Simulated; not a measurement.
Chalcopyrite ZnGeP2 was calculated with dielectric-dependent PBE hybrid (PAW).

Settings: plane-wave cutoff 460 eV, 6×6×6 k mesh, Fermi–Dirac smearing 0.01 eV, exact-exchange fraction 0.083 as found, scalar-relativistic PAW data made under PBE.

Cell (measured lattice):

ZnGeP2 is taken in the tetragonal space group I-42d (No. 122), the chalcopyrite structure, Pearson symbol tI16. Conventional cell: a = 5.460 Å, b = 5.460 Å, c = 10.710 Å, α = 90.00°, β = 90.00°, γ = 90.00°. Zn on 4a sees 4 P at 2.356 Å (tetrahedral). Ge on 4b is surrounded by 4 P at 2.342 Å (tetrahedral). P on 8d is surrounded by 2 Ge at 2.342 Å and 2 Zn at 2.356 Å (tetrahedral). (Neighbours: up to the widest gap in distance over summed covalent radii, below 1.35, at either atom; cation-cation and far metal-metal contacts left out.)
(The calculation used a cell of 8 atoms; values per cell refer to that cell.)

**Question.** Estimate the band gap and smallest direct gap on the k points sampled that the calculation returns.

**Answer.** 
- band gap: 1.60 eV (indirect)
- smallest direct gap on the k points sampled: 1.77 eV

Measured, for comparison: band gap 2.05 eV (temperature not stated, no zero-point or thermal correction, pseudodirect, our sources range from 1.80 to 2.20; as tabulated in Rashkeev et al. (1999), arXiv:cond-mat/9809378).

Note: cell and atoms aren't relaxed at this level (pressure 1.5 GPa).

Spin–orbit coupling is not included.
